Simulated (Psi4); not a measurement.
# ClF (chlorine monofluoride): a chain of runs

Aim: a structure relaxation (TPSS/aug-cc-pVDZ), then vibrational wavenumbers, then the energy (CCSD(T)/def2-TZVP) of ClF (chlorine monofluoride). 

Program for the calculation: Psi4 1.11.

**What was measured.**

NIST CCCBDB quotes, for the gas: dipole moment 0.88 D.

How close the calculation comes is told below.

**1. The structure to begin with**

The species is ClF (2 atoms), meant as a singlet with charge 0. As SMILES, `FCl`. The shape is that of a GFN2-xTB optimisation. The run starts from this shape.

Bond lengths: F1–Cl2 1.682 Å.

**2. A structure relaxation at TPSS/aug-cc-pVDZ (density fitting) (run 1)**

clf.inp

```
memory 1600 MB

molecule {
  F
  Cl 1 r2

  r2 = 1.68225
}

set basis aug-cc-pVDZ
set reference rks
set geom_maxiter 60

e, wfn = opt("tpss", return_wfn=True)
print_variables()
```

Command:

```
psi4 clf.inp clf.out -n 1
```

clf.out:

```text
[...]
  Running in c2v symmetry.
[...]
  Nuclear repulsion =   48.128466775158280
[...]
  Multiplicity = 1
[...]
  Nalpha       = 13
  Nbeta        = 13
[...]
    Number of basis functions: 50
[...]
   @DF-RKS iter   1:  -559.98246336065336   -1.22604e-01   9.40821e-03 ADIIS/DIIS
[...]
   @DF-RKS iter   7:  -560.00772542258676    4.54747e-13   1.76226e-10 DIIS
[...]
    Orbital Energies [Eh]
    ---------------------
    Doubly Occupied:
       1A1  -101.097118     2A1   -24.495697     3A1    -9.328440
       4A1    -7.117078     1B1    -7.094470     1B2    -7.094470
       5A1    -1.160393     6A1    -0.786066     7A1    -0.497288
       2B1    -0.425894     2B2    -0.425894     3B2    -0.299411
       3B1    -0.299411
[...]
  @DF-RKS Final Energy:  -560.00772542258676
   => Energetics <=
    Nuclear Repulsion Energy =             48.0678921646017940
    One-Electron Energy =                -869.5845558452283512
    Two-Electron Energy =                 300.1551812977258464
    DFT Exchange-Correlation Energy =     -38.6462430396860057
    Empirical Dispersion Energy =           0.0000000000000000
    VV10 Nonlocal Energy =                  0.0000000000000000
    Total Energy =                       -560.0077254225867591
[...]
 Multipole Moments:
 ------------------------------------------------------------------------------------
     Multipole            Electronic (a.u.)      Nuclear  (a.u.)        Total (a.u.)
 ------------------------------------------------------------------------------------
 L = 1.  Multiply by 2.5417464519 to convert [e a0] to [Debye]
 Dipole X            :          0.0000000            0.0000000            0.0000000
 Dipole Y            :          0.0000000            0.0000000            0.0000000
 Dipole Z            :         -0.1323415            0.4867739            0.3544324
 Magnitude           :                                                    0.3544324
[...]
  -Total Gradient:
     Atom            X                  Y                   Z
    ------   -----------------  -----------------  -----------------
       1        0.000000000000     0.000000000000     0.000052168584
       2        0.000000000000     0.000000000000     0.000048687368
[...]
    Final optimized geometry and variables:
    Molecular point group: c2v
    Full point group: C_inf_v
    Geometry (in Angstrom), charge = 0, multiplicity = 1:
    F
    CL            1          r2
    r2        =    1.6843699523
  Variable Map:
  ----------------------------------------------------------------------------
  "CURRENT ENERGY"              =>    -560.007725422587
  "CURRENT REFERENCE ENERGY"    =>    -560.007725422587
  "DD SOLVATION ENERGY"         =>       0.000000000000
  "DFT FUNCTIONAL TOTAL ENERGY" =>    -560.007725422587
[...]
```

Standard output:

```text
Optimizer: Optimization complete!
```

Run time: 18 s. Hardware: 1 thread of Intel Xeon Platinum 8259CL at 2.50GHz (Skylake/Cascade Lake), shared host; peak memory 0.43 GiB.

Steps, from the record of the run:

```
step  energy from the first frame kept (eV)  largest force (eV/Å)
   0                                 0.0000                0.0585
   1                                 0.0000                0.0186
   2                                -0.0001                0.0027
```

After the run. Bond lengths: F1–Cl2 1.684 Å.

**3. The harmonic vibrations at TPSS/aug-cc-pVDZ (density fitting) (run 2)**

calc.py

```python
import psi4

psi4.set_memory('1600 MB')
psi4.set_num_threads(1)
psi4.set_output_file('psi4.out', False)

m = psi4.geometry("""
0 1
F
Cl 1 1.68437
""")

options = {'basis': 'aug-cc-pVDZ', 't': 600.0, 'rotational_symmetry_number': 1}
psi4.set_options(options)

result, w = psi4.frequency('tpss', return_wfn=True)
print(f'tpss energy: {result:.10f} Eh')
print('wavenumbers / cm^-1:', w.frequencies().np.round(1))
for k in ('ZPVE', 'ENTHALPY', 'GIBBS FREE ENERGY'):
    print(f'{k}: {psi4.variable(k):.8f} Eh')
for k, v in sorted(psi4.core.scalar_variables().items()):
    print(f'{k:45s} {v:18.10f}')
```

Command:

```
python calc.py
```

psi4.out:

```text
[...]
  Running in c2v symmetry.
[...]
  Nuclear repulsion =   48.067890803392366
[...]
  Multiplicity = 1
[...]
  Nalpha       = 13
  Nbeta        = 13
[...]
    Number of basis functions: 50
[...]
   @DF-RKS iter   1:  -559.98240570227733   -1.24507e-01   9.41513e-03 ADIIS/DIIS
[...]
  Running in cs symmetry.
[...]
   @DF-RKS iter   9:  -560.00772542259233   -1.36424e-12   4.59907e-09 DIIS
[...]
    Orbital Energies [Eh]
    ---------------------
    Doubly Occupied:
       1Ap  -101.097118     2Ap   -24.495697     3Ap    -9.328440
       4Ap    -7.117078     5Ap    -7.094470     1App   -7.094470
       6Ap    -1.160393     7Ap    -0.786066     8Ap    -0.497288
       9Ap    -0.425894     2App   -0.425894    10Ap    -0.299411
       3App   -0.299411
[...]
  @DF-RKS Final Energy:  -560.00772542259233
   => Energetics <=
    Nuclear Repulsion Energy =             48.0678859858656011
    One-Electron Energy =                -869.5845439797099061
    Two-Electron Energy =                 300.1551755009565454
    DFT Exchange-Correlation Energy =     -38.6462429297046342
    Empirical Dispersion Energy =           0.0000000000000000
    VV10 Nonlocal Energy =                  0.0000000000000000
    Total Energy =                       -560.0077254225923298
[...]
 Multipole Moments:
 ------------------------------------------------------------------------------------
     Multipole            Electronic (a.u.)      Nuclear  (a.u.)        Total (a.u.)
 ------------------------------------------------------------------------------------
 L = 1.  Multiply by 2.5417464519 to convert [e a0] to [Debye]
 Dipole X            :          0.0000000            0.0000000            0.0000000
 Dipole Y            :         -0.0000593            0.0002179            0.0001587
 Dipole Z            :         -0.1323413            0.4867739            0.3544326
 Magnitude           :                                                    0.3544327
[...]
  -Total Gradient:
     Atom            X                  Y                   Z
    ------   -----------------  -----------------  -----------------
       1        0.000000000000     0.000000023307     0.000052057601
       2        0.000000000000     0.000000021847     0.000048798503
[...]
  ==> Harmonic Vibrational Analysis <==
[...]
  Freq [cm^-1]                 760.9136
[...]
  IR activ [km/mol]            21.6379
[...]
  Total E_0, Enthalpy at 0 [K]                                                         -560.00599193 [Eh]
[...]
  Total H, Enthalpy at  600.00 [K]                                                     -559.99867498 [Eh]
[...]
  Total G, Gibbs energy at  600.00 [K]                                                 -560.05396425 [Eh]
[...]
```

The script printed:

```text
tpss energy: -560.0077254226 Eh
wavenumbers / cm^-1: [760.9]
ZPVE: 0.00173349 Eh
ENTHALPY: -559.99867498 Eh
GIBBS FREE ENERGY: -560.05396425 Eh
CURRENT ENERGY                                   -560.0077254226
CURRENT REFERENCE ENERGY                         -560.0077254226
DD SOLVATION ENERGY                                 0.0000000000
DFT FUNCTIONAL TOTAL ENERGY                      -560.0077254226
DFT TOTAL ENERGY                                 -560.0077254226
DFT VV10 ENERGY                                     0.0000000000
DFT XC ENERGY                                     -38.6462429874
ENTHALPY                                         -559.9986749792
ENTHALPY CORRECTION                                 0.0090504434
FINDIF NUMBER                                       5.0000000000
GIBBS FREE ENERGY                                -560.0539642541
GIBBS FREE ENERGY CORRECTION                       -0.0462388315
GRID ELECTRONS ALPHA                               12.9999935224
GRID ELECTRONS BETA                                12.9999935224
GRID ELECTRONS TOTAL                               25.9999870448
NUCLEAR REPULSION ENERGY                           48.0678908034
ONE-ELECTRON ENERGY                              -869.5845533813
PCM POLARIZATION ENERGY                             0.0000000000
PE ENERGY                                           0.0000000000
SCF ITERATION ENERGY                             -560.0077254226
SCF ITERATIONS                                      9.0000000000
SCF TOTAL ENERGY                                 -560.0077254226
THERMAL ENERGY                                   -560.0005750655
THERMAL ENERGY CORRECTION                           0.0071503571
TWO-ELECTRON ENERGY                               300.1551801427
ZERO K ENTHALPY                                  -560.0059919339
ZPVE                                                0.0017334887
```

It took 26 s on 1 thread of Intel Xeon Platinum 8259CL at 2.50GHz (Skylake/Cascade Lake), shared host; peak memory 0.43 GiB.

**4. A single-point energy at CCSD(T)/def2-TZVP (run 3)**

clf.in

```
memory 1.6 GB

molecule molecule1 {
  0 1
  F
  Cl 1 1.68437
}

set scf_type pk
set num_frozen_docc 6

energy('ccsd(t)/def2-TZVP')
```

Command:

```
psi4 -i clf.in -o clf.out -n 1
```

clf.out:

```text
[...]
  Running in c2v symmetry.
[...]
  Nuclear repulsion =   48.067890803392366
[...]
  Multiplicity = 1
[...]
  Nalpha       = 13
  Nbeta        = 13
[...]
    Number of basis functions: 68
[...]
   @RHF iter   1:  -558.87153528884733   -4.20522e-01   6.91054e-03 DIIS/ADIIS
[...]
   @RHF iter  11:  -558.89592408517956   -2.04636e-12   3.18827e-09 DIIS
[...]
    Orbital Energies [Eh]
    ---------------------
    Doubly Occupied:
       1A1  -104.939361     2A1   -26.352760     3A1   -10.659361
       4A1    -8.126337     1B2    -8.123241     1B1    -8.123241
       5A1    -1.617747     6A1    -1.107704     2B2    -0.712329
       2B1    -0.712329     7A1    -0.683032     3B2    -0.499650
       3B1    -0.499650
[...]
  @RHF Final Energy:  -558.89592408517956
   => Energetics <=
    Nuclear Repulsion Energy =             48.0678908033923662
    One-Electron Energy =                -869.6141466211719262
    Two-Electron Energy =                 262.6503317325999660
    Total Energy =                       -558.8959240851795585
[...]
 Multipole Moments:
 ------------------------------------------------------------------------------------
     Multipole            Electronic (a.u.)      Nuclear  (a.u.)        Total (a.u.)
 ------------------------------------------------------------------------------------
 L = 1.  Multiply by 2.5417464519 to convert [e a0] to [Debye]
 Dipole X            :          0.0000000            0.0000000            0.0000000
 Dipole Y            :          0.0000000            0.0000000            0.0000000
 Dipole Z            :          0.0659340            0.4867739            0.5527079
 Magnitude           :                                                    0.5527079
[...]
      * MP2 total energy                      = -559.339774130567776
[...]
      * CCSD total energy                     = -559.358767224113876
[...]
      * CCSD(T) total energy                  = -559.375904720010908
[...]
```

It took 8.1 s on 1 thread of Intel Xeon Platinum 8259CL at 2.50GHz (Skylake/Cascade Lake), shared host; peak memory 0.24 GiB.

**5. Outcome**

| quantity | value |
| --- | --- |
| run 1, TPSS/aug-cc-pVDZ: total energy at the end | -560.00773 Eh |
| run 1, TPSS/aug-cc-pVDZ: dipole moment | 0.90 D |
| run 1, TPSS/aug-cc-pVDZ: HOMO energy | -8.15 eV |
| run 1, TPSS/aug-cc-pVDZ: LUMO energy | -4.85 eV |
| run 1, TPSS/aug-cc-pVDZ: HOMO–LUMO gap | 3.29 eV |
| run 1, TPSS/aug-cc-pVDZ: bond length | 1.684 Å |
| run 2, TPSS/aug-cc-pVDZ: harmonic wavenumber | 761 cm⁻¹ |
| run 2, TPSS/aug-cc-pVDZ: zero-point energy | 4.6 kJ/mol |
| run 2, TPSS/aug-cc-pVDZ: ideal-gas entropy at 600 K (symmetry number 1 as used) | 57.8 cal/(mol K) |
| run 3, CCSD(T)/def2-TZVP: total energy | -559.37590 Eh |
| run 3, CCSD(T)/def2-TZVP: HOMO energy (Hartree–Fock orbitals) | -13.60 eV |
| run 3, CCSD(T)/def2-TZVP: LUMO energy (Hartree–Fock orbitals) | 1.07 eV |
| run 3, CCSD(T)/def2-TZVP: HOMO–LUMO gap (Hartree–Fock orbitals) | 14.67 eV |
| run 3, CCSD(T)/def2-TZVP: correlation energy (6 core orbitals frozen) | -480.0 mEh |
| run 3, CCSD(T)/def2-TZVP: (T) correction | -17.14 mEh |
| run 3, CCSD(T)/def2-TZVP: T1 diagnostic | 0.012 |

**Reading.** The optimisation (run 1, TPSS/aug-cc-pVDZ) took 3 steps and changed the energy by -0.000 eV. The one mode (run 2, TPSS/aug-cc-pVDZ) is real, so the shape is a minimum at this level. At TPSS/aug-cc-pVDZ: The measured dipole moment is 0.88 D (NIST CCCBDB); the computed value is 0.02 D (2.4 %) too high. The triples (run 3, CCSD(T)/def2-TZVP) make up 3.6 % of the correlation energy.
